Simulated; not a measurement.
### Question
TiSe2 (CdI2 type, P-3m1) is relaxed with LDA (plane waves, PAW). What lattice parameters of the conventional cell result?

### Answer
a = 3.439 Å, c = 5.802 Å.

### Question
Give the free coordinates with the occupied sites.

### Answer
In one choice of origin and axes:

```
atom  site  symmetry       x       y       z
----  ----  --------  ------  ------  ------
Se      2d       3m.  0.3333  0.6667  0.2650
Ti      1a      -3m.  0.0000  0.0000  0.0000
```

### Question
Is it a metal or does it have a gap at this level?

### Answer
No gap at this level.

Measured, for comparison: a (Å) 3.536 [temperature not stated; as given in Torbjörn Björkman, The Journal of Chemical Physics (2014), arXiv:1406.2436] against 3.439; c (Å) 5.996 [temperature not stated; as given in Torbjörn Björkman, The Journal of Chemical Physics (2014), arXiv:1406.2436] against 5.802. The calculation is for a static lattice.

The cell was relaxed with LDA under the symmetry of its start; of distortions, only those at the zone centre were tested. The run is not spin-polarised. A crystal of weakly bound layers computed without a dispersion correction: the cell and the soft elastic constants depend strongly on that. Spin–orbit coupling is left out wherever it is not named.

Potentials: the later of the program's two PAW sets.
